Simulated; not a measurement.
Task: Cr (bcc (W type), Im-3m) is relaxed with the unnamed program at the PBEsol level (PAW). What lattice parameters of the conventional cell result?

Result: a = 2.814 Å.

Measured, for comparison: a (Å) 2.877 [static lattice; 0 K; as given in H. Levämäki, M. P. J. Punkkinen, K. Kokko et al., Physical Review B (2014), arXiv:1402.3671] against 2.814. The calculation is for a static lattice.

Symmetry was held in the PBEsol relaxation. The workflow began spin-polarised and lost its moments. Textbook magnetic order: a spin-density-wave antiferromagnet.

Potentials: the later of the program's two PAW sets.
